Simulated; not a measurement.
# Property card for ScCuO2

ScCuO2:
```cif
data_Cu3O6Sc3
_chemical_formula_sum 'Sc3 Cu3 O6'
_space_group_name_H-M_alt 'R-3m :H'
_space_group_IT_number 166
_space_group_name_Hall '-R 3 2"'
_cell_length_a 3.24376
_cell_length_b 3.24376
_cell_length_c 17.14550
_cell_angle_alpha 90.000
_cell_angle_beta 90.000
_cell_angle_gamma 120.000
loop_
_atom_site_label
_atom_site_type_symbol
_atom_site_symmetry_multiplicity
_atom_site_Wyckoff_symbol
_atom_site_fract_x
_atom_site_fract_y
_atom_site_fract_z
_atom_site_occupancy
Sc1 Sc 3 b 0.00000 0.00000 0.50000 1
Cu1 Cu 3 a 0.00000 0.00000 0.00000 1
O1 O 6 c 0.00000 0.00000 0.10727 1
```
(The calculation used a cell of 4 atoms; values per cell refer to that cell.)

Space group R-3m (No. 166); conventional cell a = b = 3.2438 Å, c = 17.1455 Å, α = β = 90.00°, γ = 120.00°.

Method: PBE in a plane-wave PAW code. The cell and atoms are relaxed at this level. Other levels are named where they apply.

Cell and energy:

- Volume per atom = 13.02 Å³
- Density = 4.48 g/cm³
- Formation energy from the elements (no fitted shifts) = -2.35 eV/atom

Electronic structure:

- Band gap: 2.24 eV (direct)
- Valence-band maximum: at L
- Conduction-band minimum: at L (3 equivalent valleys)
- Electron effective mass: 0.36, 1.0, 2.1 mₑ (principal values)

Mechanics:

* **Bulk modulus (Birch–Murnaghan fit)**: 129 GPa
* **Pressure derivative B′**: 3.9

Measured values beside these (the calculation is for a static lattice, so differences also hold thermal and zero-point effects unless the basis says static lattice):

| quantity | measured | PBE | basis and source |
|---|---|---|---|
| gap (eV) | 3.93 | 2.24 | optical gap; temperature not stated; as given in Xiaoming Wang, Weiwei Meng, Yanfa Yan, Journal of Applied Physics (2017), arXiv:1706.03877 |

The first step of the workflow began from a Materials Project structure, measured or hypothetical; the Crystallography Open Database files this formula in space group No. 166, but the cells were not matched. Its standing as an ambient phase is unchecked. The PBE relaxation kept the symmetry of its start; its stability against distortions is not shown here. The run is not spin-polarised. No Hubbard U is applied. The references are the lowest solids computed at this level, not always the standard phases (solids in place of the gases).

Potentials: the later of the program's two PAW sets.
